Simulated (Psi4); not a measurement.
# wB97M-V/cc-pVDZ run of C4H4 (1-buten-3-yne), part 2 of 2

Psi4 1.11.

## 3. The doublet cation at the same level

Input file c4h4.inp:

```
memory 1.6 GB

molecule geom {
  1 2
  C     -2.06246599     2.98614522    -1.69005766
  C     -0.65074609     1.57981104    -0.59545270
  C      1.05316327    -0.01885947     0.71607392
  C      0.84589811    -2.52516543     0.82000886
  H     -3.32075903     4.21633803    -2.66334221
  H      2.60729293     0.91791557     1.67866261
  H      2.21026147    -3.64579192     1.85433155
  H     -0.68264467    -3.51037415    -0.12020548
  units au
  symmetry c1
  no_reorient
  no_com
}

set {
  basis                cc-pVDZ
  reference            uks
  puream               true
  e_convergence        1e-09
  d_convergence        1e-08
  scf_type             pk
  dft_radial_points    99
  dft_spherical_points 590
  maxiter              100
}

e, wfn = energy('wb97m-v', return_wfn=True)
```

Command:

```
$ psi4 -n 1 c4h4.inp c4h4.out
```

c4h4.out:

```text
Psi4 1.11 release

   => Loading Basis Set <=

    Name: CC-PVDZ
    Role: ORBITAL
    Keyword: BASIS

         ---------------------------------------------------------
                                   SCF
                              UKS Reference
                        1 Threads,   1525 MiB Core
         ---------------------------------------------------------

  ==> Geometry <==

    Molecular point group: c1
    Full point group: C1

    Geometry (in Bohr), charge = 1, multiplicity = 2:

       Center              X                  Y                   Z               Mass
    ------------   -----------------  -----------------  -----------------  -----------------
         C           -2.062465990000     2.986145220000    -1.690057660000    12.000000000000
         C           -0.650746090000     1.579811040000    -0.595452700000    12.000000000000
         C            1.053163270000    -0.018859470000     0.716073920000    12.000000000000
         C            0.845898110000    -2.525165430000     0.820008860000    12.000000000000
         H           -3.320759030000     4.216338030000    -2.663342210000     1.007825032230
         H            2.607292930000     0.917915570000     1.678662610000     1.007825032230
         H            2.210261470000    -3.645791920000     1.854331550000     1.007825032230
         H           -0.682644670000    -3.510374150000    -0.120205480000     1.007825032230

  Running in c1 symmetry.

  Rotational constants: A =      1.70348  B =      0.15423  C =      0.14143 [cm^-1]
  Rotational constants: A =  51069.13245  B =   4623.74450  C =   4239.87112 [MHz]
  Nuclear repulsion =   90.450175838232852

  Charge       = 1
  Multiplicity = 2
  Electrons    = 27
  Nalpha       = 14
  Nbeta        = 13

  ==> Algorithm <==

  SCF Algorithm Type is PK.
  DIIS enabled.
  MOM disabled.
  Fractional occupation disabled.
  Guess Type is SAD.
  Energy threshold   = 1.00e-09
  Density threshold  = 1.00e-08
  Integral threshold = 1.00e-12

  ==> Primary Basis <==

  Basis Set: CC-PVDZ
    Blend: CC-PVDZ
    Number of shells: 36
    Number of basis functions: 76
    Number of Cartesian functions: 80
    Spherical Harmonics?: true
    Max angular momentum: 2

  ==> DFT Potential <==

   => LibXC <=

    Version 7.1.2

   => Composite Functional: WB97M-V <=

    wB97M-V Hyb-GGA Exchange-Correlation Functional

    Deriv               =              1
    GGA                 =           TRUE
    Meta                =           TRUE

    Exchange Hybrid     =           TRUE
    MP2 Hybrid          =          FALSE

   => Exchange-Correlation Functionals <=

    1.0000   wB97M-V exchange-correlation functional

   => Exact (HF) Exchange <=

    0.8500            HF,LR [omega = 0.3000]
    0.1500               HF

   => LibXC Density Thresholds  <==

    XC_HYB_MGGA_XC_WB97M_V:  1.00E-13

   => VV10 Non-Local Parameters <=

    VV10 B              =     6.0000E+00
    VV10 C              =     1.0000E-02

   => Molecular Quadrature <=

    Radial Scheme          =       TREUTLER
    Pruning Scheme         =           NONE
    Nuclear Scheme         =       TREUTLER

    Blocking Scheme        =         OCTREE
    BS radius alpha        =              1
    Pruning alpha          =              1
    Radial Points          =             99
    Spherical Points       =            590
    Total Points           =         442401
    Total Blocks           =           3165
    Max Points             =            256
    Max Functions          =             76
    Weights Tolerance      =       1.00E-15

  ==> Integral Setup <==

  Using in-core PK algorithm.
   Calculation information:
      Number of atoms:                   8
      Number of AO shells:              36
      Number of primitives:            108
      Number of atomic orbitals:        80
      Number of basis functions:        76

      Integral cutoff                 1.00e-12
      Number of threads:                 1

  Performing in-core PK
  Using 12846603 doubles for integral storage.
  We computed 215533 shell quartets total.
  Whereas there are 222111 unique shell quartets.

  Computing range-separated integrals for PK
  We computed 215533 wK shell quartets total.
  Whereas there are 222111 wK unique shell quartets.

  ==> DiskJK: Disk-Based J/K Matrices <==

    J tasked:                  Yes
    K tasked:                  Yes
    wK tasked:                 Yes
    Omega:               3.000E-01
    Memory [MiB]:              254
    Schwarz Cutoff:          1E-12

  Cached 33.3% of DFT collocation blocks in 0.704 [GiB].

  Minimum eigenvalue in the overlap matrix is 2.8930550519E-04.
  Reciprocal condition number of the overlap matrix is 5.9133931650E-05.
    Using symmetric orthogonalization.

  ==> Pre-Iterations <==

  SCF Guess: Superposition of Atomic Densities via on-the-fly atomic UHF (no occupation information).

   -------------------------
    Irrep   Nso     Nmo
   -------------------------
     A         76      76
   -------------------------
    Total      76      76
   -------------------------

  ==> Iterations <==

                        Total Energy        Delta E     RMS |[F,P]|

   @UKS iter SAD:  -153.73597666967160   -1.53736e+02   0.00000e+00
   @UKS iter   1:  -154.28391869497671   -5.47942e-01   3.11230e-03 DIIS/ADIIS
   @UKS iter   2:  -154.31638061448149   -3.24619e-02   1.20971e-03 DIIS/ADIIS
   @UKS iter   3:  -154.32161435159213   -5.23374e-03   2.25648e-04 DIIS/ADIIS
   @UKS iter   4:  -154.32209666029084   -4.82309e-04   1.30146e-04 DIIS/ADIIS
   @UKS iter   5:  -154.32220660262695   -1.09942e-04   6.03864e-05 DIIS
   @UKS iter   6:  -154.32227409961354   -6.74970e-05   3.54245e-05 DIIS
   @UKS iter   7:  -154.32229051200252   -1.64124e-05   1.78224e-05 DIIS
   @UKS iter   8:  -154.32229434686099   -3.83486e-06   6.59710e-06 DIIS
   @UKS iter   9:  -154.32229532202302   -9.75162e-07   4.13530e-06 DIIS
   @UKS iter  10:  -154.32229563888058   -3.16858e-07   2.14012e-06 DIIS
   @UKS iter  11:  -154.32229573521042   -9.63298e-08   9.19848e-07 DIIS
   @UKS iter  12:  -154.32229575565452   -2.04441e-08   2.99153e-07 DIIS
   @UKS iter  13:  -154.32229575765862   -2.00410e-09   1.19534e-07 DIIS
   @UKS iter  14:  -154.32229575802006   -3.61439e-10   5.60063e-08 DIIS
   @UKS iter  15:  -154.32229575810348   -8.34177e-11   1.94968e-08 DIIS
   @UKS iter  16:  -154.32229575810959   -6.11067e-12   1.32987e-08 DIIS
   @UKS iter  17:  -154.32229575811209   -2.50111e-12   4.78241e-09 DIIS
  Energy and wave function converged.

  ==> Post-Iterations <==

   Electrons on quadrature grid:
      Nalpha   =   14.0000000019 ; deviation = 1.904e-09
      Nbeta    =   12.9999999884 ; deviation = -1.162e-08
      Ntotal   =   26.9999999903 ; deviation = -9.711e-09

   @Spin Contamination Metric:   2.799334566E-02
   @S^2 Expected:                7.500000000E-01
   @S^2 Observed:                7.779933457E-01
   @S   Expected:                5.000000000E-01
   @S   Observed:                5.000000000E-01

    Orbital Energies [Eh]
    ---------------------

    Alpha Occupied:

       1A    -10.650630     2A    -10.648931     3A    -10.648209
       4A    -10.636924     5A     -1.202036     6A     -1.137960
       7A     -0.989312     8A     -0.886405     9A     -0.852282
      10A     -0.809104    11A     -0.723114    12A     -0.713502
      13A     -0.639671    14A     -0.616789

    Alpha Virtual:

      15A     -0.206799    16A     -0.114137    17A     -0.039694
      18A     -0.027162    19A     -0.022007    20A     -0.015409
      21A      0.025347    22A      0.126922    23A      0.159002
      24A      0.205237    25A      0.243735    26A      0.306874
      27A      0.316131    28A      0.335848    29A      0.362952
      30A      0.390193    31A      0.423718    32A      0.435446
      33A      0.500936    34A      0.510604    35A      0.514818
      36A      0.544199    37A      0.596245    38A      0.617993
      39A      0.715928    40A      0.749314    41A      0.794420
      42A      0.802057    43A      0.818755    44A      0.866511
      45A      0.897474    46A      0.897572    47A      0.935228
      48A      0.979212    49A      1.096297    50A      1.175494
      51A      1.187845    52A      1.240110    53A      1.258892
      54A      1.294139    55A      1.330129    56A      1.397972
      57A      1.413953    58A      1.446565    59A      1.551350
      60A      1.554187    61A      1.562120    62A      1.630025
      63A      1.774925    64A      1.775570    65A      1.868328
      66A      1.877332    67A      1.948322    68A      2.052945
      69A      2.129902    70A      2.251035    71A      2.264112
      72A      2.401585    73A      2.473904    74A      2.612124
      75A      2.900245    76A      3.036820

    Beta Occupied:

       1A    -10.649142     2A    -10.642196     3A    -10.642104
       4A    -10.635980     5A     -1.190495     6A     -1.115564
       7A     -0.980597     8A     -0.878684     9A     -0.846125
      10A     -0.802655    11A     -0.719297    12A     -0.662380
      13A     -0.629354

    Beta Virtual:

      14A     -0.348590    15A     -0.162122    16A     -0.107740
      17A     -0.022488    18A     -0.017739    19A     -0.013621
      20A     -0.010710    21A      0.029605    22A      0.130716
      23A      0.163342    24A      0.212759    25A      0.247345
      26A      0.318114    27A      0.320009    28A      0.347104
      29A      0.378327    30A      0.402534    31A      0.430510
      32A      0.444667    33A      0.509957    34A      0.513879
      35A      0.522929    36A      0.551866    37A      0.601672
      38A      0.624503    39A      0.721053    40A      0.767163
      41A      0.812406    42A      0.812860    43A      0.826378
      44A      0.885786    45A      0.912837    46A      0.918287
      47A      0.946365    48A      0.991958    49A      1.105481
      50A      1.188512    51A      1.194782    52A      1.255167
      53A      1.273484    54A      1.302684    55A      1.336590
      56A      1.408115    57A      1.421133    58A      1.455168
      59A      1.562723    60A      1.565522    61A      1.574961
      62A      1.638254    63A      1.791645    64A      1.793079
      65A      1.881752    66A      1.889419    67A      1.956575
      68A      2.061842    69A      2.140226    70A      2.260623
      71A      2.282729    72A      2.416257    73A      2.487106
      74A      2.625487    75A      2.913260    76A      3.062621

    Final Occupation by Irrep:
              A
    DOCC [    13 ]
    SOCC [     1 ]
    NA   [    14 ]
    NB   [    13 ]

  @UKS Final Energy:  -154.32229575811209

   => Energetics <=

    Nuclear Repulsion Energy =             90.4501758382328518
    One-Electron Energy =                -378.0277539858037699
    Two-Electron Energy =                 149.1270715762038321
    DFT Exchange-Correlation Energy =     -15.9810670193503217
    Empirical Dispersion Energy =           0.0000000000000000
    VV10 Nonlocal Energy =                  0.1092778326053215
    Total Energy =                       -154.3222957581120909

  UHF NO Occupations:
  HONO-2 :   12  A 1.9995681
  HONO-1 :   13  A 1.9868343
  HONO-0 :   14  A 1.0000000
  LUNO+0 :   15  A 0.0131657
  LUNO+1 :   16  A 0.0004319
  LUNO+2 :   17  A 0.0001799
  LUNO+3 :   18  A 0.0001563

Computation Completed

Properties will be evaluated at   0.000000,   0.000000,   0.000000 [a0]

Properties computed using the SCF density matrix

 Multipole Moments:

 ------------------------------------------------------------------------------------
     Multipole            Electronic (a.u.)      Nuclear  (a.u.)        Total (a.u.)
 ------------------------------------------------------------------------------------

 L = 1.  Multiply by 2.5417464519 to convert [e a0] to [Debye]
 Dipole X            :          3.8373872           -4.0707535           -0.2333663
 Dipole Y            :         -9.8860947           10.1096757            0.2235810
 Dipole Z            :          3.5670431           -3.7471190           -0.1800759
 Magnitude           :                                                    0.3699671

 ------------------------------------------------------------------------------------

	total time  =        322 seconds =       5.37 minutes

    Psi4 run time: 0:05:21.83
```

It took 5.4 min on 1 thread of Intel Xeon Platinum 8259CL at 2.50GHz (Skylake/Cascade Lake), shared host; peak memory 1.1 GiB.

## 4. Outcome

The summary covers parts 1 to 2.

At wB97M-V/cc-pVDZ:

```
                                          quantity          value
                        singlet C4H4: total energy  -154.66548 Eh
                       singlet C4H4: dipole moment         0.39 D
                         singlet C4H4: HOMO energy       -9.17 eV
                         singlet C4H4: LUMO energy        1.45 eV
                       singlet C4H4: HOMO–LUMO gap       10.62 eV
                      doublet cation: total energy  -154.32230 Eh
doublet cation: HOMO energy (highest over α and β)      -16.78 eV
 doublet cation: LUMO energy (lowest over α and β)       -9.49 eV
                              doublet cation: ⟨S²⟩          0.778
vertical ionisation energy (to the doublet cation)       9.339 eV
```

What this shows: The vertical ionisation energy comes to 9.34 eV (901 kJ/mol). −ε(HOMO) before ionisation, 9.17 eV, is 0.17 eV below this ionisation energy. At wB97M-V/cc-pVDZ: Experiment gives 0.22 D for the dipole moment (NIST CCCBDB), so the computed value is 0.17 D (76 %) too high.
